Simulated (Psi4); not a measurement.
# C2H4O2 (acetic acid): BLYP/6-311+G(d,p)

What is the vertical ionisation energy of C2H4O2 (acetic acid) at BLYP/6-311+G**? 

The results are computed with Psi4 1.11.

**Experimental background.**

Acetic acid, CH₃COOH: gas-phase and matrix-isolation measurements

Gas-phase ¹H NMR gives both a property of the single molecule and the energetics of its pairing. In the monomer the OH proton resonates 3.76 ppm from the CH₃ protons, a difference obtained by extrapolating vapour data at 423 K to zero pressure [1]. A global fit to shifts measured between 25 and 100 °C gives, per mole of cyclic dimer formed, an enthalpy of −15.4 ± 0.5 kcal/mol and an entropy of −36.6 ± 1.5 cal/(mol K) at 1 atm; the fit is worse at lower temperature [1].

Earlier infrared, vapour-density and thermal-conductivity work, quoted in the same paper, puts the dimerisation enthalpy at about −15 kcal/mol [1], in agreement with the NMR result.

Infrared spectroscopy of acetic acid in solid xenon at 10 K shows a narrow band at 3535 cm⁻¹, assigned to the O–H stretch of isolated molecules, with DFT simulations aiding the band identification [2]. Anharmonicity places this fundamental below the harmonic frequency by roughly 200 cm⁻¹.

The vacuum-ultraviolet absorption spectrum of the gas has a band maximum near 148.5 nm, a value quoted from earlier work [2]. This is not an adiabatic excitation energy.

Gas-phase ion energetics, also quoted from earlier work, give a first ionisation energy of 10.62 ± 0.02 eV and a proton affinity of 783 ± 1 kJ/mol, the latter for protonation at the carbonyl oxygen [3].

Sources

[1] "Dimerization of Acetic Acid in the Gas Phase—NMR Experiments and Quantum-Chemical Calculations" (2020, doi:10.3390/molecules25092150)
[2] "UV-photoprocessing of acetic acid (CH3COOH)-bearing interstellar ice analogs" (2023, arXiv:2312.01845)
[3] "Proton affinities and ion enthalpies" (2017, doi:10.1177/1469066717728451)

This is context; the session makes no direct comparison.

## (1) The molecule

C2H4O2 has 8 atoms, charge 0, and is taken as a singlet. As SMILES, `CC(=O)O`. Geometry: relaxed at PBE0-D4/def2-TZVP.

Bond lengths: C1–C2 1.495 Å, C2–O3 1.200 Å, C2–O4 1.346 Å, C1–H5 1.092 Å, C1–H6 1.092 Å, C1–H7 1.087 Å, O4–H8 0.968 Å. Angles: C1–C2–O3 126.0°, C1–C2–O4 111.6°, O3–C2–O4 122.4°, C2–C1–H5 109.8°, C2–C1–H6 109.8°, C2–C1–H7 109.6°, C2–O4–H8 106.4°, H5–C1–H6 107.3°, H5–C1–H7 110.2°, H6–C1–H7 110.2°.

## (2) Energy and gradient at BLYP/6-311+G(d,p)

Contents of c2h4o2_ase.py:

```python
import numpy as np
from ase.calculators.psi4 import Psi4
from ase import Atoms

atoms = Atoms(['C', 'C', 'O', 'O', 'H', 'H', 'H', 'H'], positions=[
    [-0.014500, 0.930100, -0.238800],
    [0.292500, -0.474400, 0.172400],
    [1.373300, -0.900900, 0.472400],
    [-0.812400, -1.243900, 0.171800],
    [-0.453400, 0.934500, -1.238300],
    [-0.751800, 1.361000, 0.441100],
    [0.897000, 1.521400, -0.227000],
    [-0.530700, -2.127900, 0.446200],
])
calc = Psi4(atoms=atoms, method='blyp', basis='6-311+G**', memory='1600MB', num_threads=1, charge=0, multiplicity=1, label='calc', reference='rks')
calc.psi4.set_options({'puream': True, 'e_convergence': 1e-09, 'd_convergence': 1e-08, 'scf_type': 'pk', 'dft_radial_points': 99, 'dft_spherical_points': 590})
atoms.calc = calc

forces = atoms.get_forces()
print(f'energy: {atoms.get_potential_energy():.6f} eV')
print('forces / eV A^-1')
print(np.round(forces, 5))
```

Run with:

```console
$ python c2h4o2_ase.py
```

calc.dat (excerpt; [...] marks lines left out):

```text
[...]
  Running in c1 symmetry.
[...]
  Nuclear repulsion =  121.695256622274343
[...]
  Multiplicity = 1
[...]
  Nalpha       = 16
  Nbeta        = 16
[...]
    Number of basis functions: 112
[...]
   @RKS iter   1:  -228.59236102412936   -2.75363e-03   9.93941e-03 DIIS/ADIIS
[...]
   @RKS iter  11:  -229.10561850990823   -5.96401e-10   2.45217e-08 DIIS
[...]
  @RKS Final Energy:  -229.10561850991203
[...]
  -Total Gradient:
     Atom            X                  Y                   Z
    ------   -----------------  -----------------  -----------------
       1        0.001514377705    -0.005980813888     0.001804604622
       2        0.006319188547    -0.014082289581     0.004705379123
       3       -0.030523072189     0.011523909119    -0.008343540536
[... 4 lines of this table left out ...]
       8       -0.002005666595     0.011265257206    -0.003217023529
[...]
```

On the terminal:

```text
energy: -6234.281426 eV
forces / eV A^-1
[[-0.07787  0.30755 -0.0928 ]
 [-0.32495  0.72414 -0.24196]
 [ 1.56956 -0.59258  0.42904]
 [-1.18795 -0.21325 -0.15647]
 [-0.09923  0.05013 -0.23206]
 [-0.16568  0.14413  0.13683]
 [ 0.18288  0.15929 -0.00806]
 [ 0.10314 -0.57928  0.16543]]
```

Wall time 21 s (1 thread of Intel Xeon 6975P-C (Granite Rapids), shared host); peak memory 0.66 GiB.

## (3) The doublet cation: a single-point energy at UBLYP/6-311+G(d,p)

Contents of c2h4o2.xyz:

```xyz
8
C2H4O2
C     -0.014500     0.930100    -0.238800
C      0.292500    -0.474400     0.172400
O      1.373300    -0.900900     0.472400
O     -0.812400    -1.243900     0.171800
H     -0.453400     0.934500    -1.238300
H     -0.751800     1.361000     0.441100
H      0.897000     1.521400    -0.227000
H     -0.530700    -2.127900     0.446200
```

Contents of calc.py:

```python
import psi4

psi4.set_memory('1600 MB')
psi4.set_num_threads(1)
psi4.set_output_file('c2h4o2.out', False)

with open('c2h4o2.xyz') as f:
    atoms = ''.join(f.readlines()[2:])
molecule = psi4.geometry('1 2\n' + atoms + 'symmetry c1')

psi4.set_options({
    'basis': '6-311+G**',
    'reference': 'uks',
    'puream': True,
    'e_convergence': 1e-09,
    'd_convergence': 1e-08,
    'scf_type': 'pk',
    'dft_radial_points': 99,
    'dft_spherical_points': 590,
    'maxiter': 200,
})

e_tot, wfn = psi4.energy("blyp", molecule=molecule, return_wfn=True)
psi4.oeprop(wfn, "LOWDIN_CHARGES", "DIPOLE", "WIBERG_LOWDIN_INDICES")
print(f'total energy {e_tot:.8f} hartree = {e_tot * 27.211386:.5f} eV')
```

Run with:

```console
$ python calc.py
```

c2h4o2.out (excerpt; [...] marks lines left out):

```text
[...]
  Running in c1 symmetry.
[...]
  Nuclear repulsion =  121.695256622274343
[...]
  Multiplicity = 2
[...]
  Nalpha       = 16
  Nbeta        = 15
[...]
    Number of basis functions: 112
[...]
   @UKS iter   2:  -227.40678185226287    9.68503e-01   1.40110e-02 ADIIS/DIIS
[...]
   @UKS iter  14:  -228.71861651059402   -8.55493e-12   6.57311e-09 DIIS
[...]
   @S^2 Expected:                7.500000000E-01
[...]
```

Standard output:

```text
total energy -228.71861651 hartree = -6223.75056 eV
```

It took 27 s on 1 thread of Intel Xeon 6975P-C (Granite Rapids), shared host; peak memory 0.66 GiB.

## (4) Summary of results

At BLYP/6-311+G**:

| quantity | value |
| --- | --- |
| singlet C2H4O2: total energy | -229.10562 Eh |
| singlet C2H4O2: dipole moment | 1.69 D |
| singlet C2H4O2: HOMO energy | -6.48 eV |
| singlet C2H4O2: LUMO energy | -0.98 eV |
| singlet C2H4O2: HOMO–LUMO gap | 5.50 eV |
| singlet C2H4O2: largest force on an atom | 1.732 eV/Å |
| doublet cation: total energy | -228.71862 Eh |
| doublet cation: HOMO energy (highest over α and β) | -15.70 eV |
| doublet cation: LUMO energy (lowest over α and β) | -14.53 eV |
| doublet cation: ⟨S²⟩ | 0.753 |
| vertical ionisation energy (to the doublet cation) | 10.531 eV |

Removing an electron at fixed nuclei costs 10.53 eV (1016 kJ/mol). The largest force (singlet C2H4O2) is 1.73 eV/Å: the shape isn't a stationary point for this species at this level. −ε(HOMO) before ionisation, 6.48 eV, is 4.05 eV below this ionisation energy.
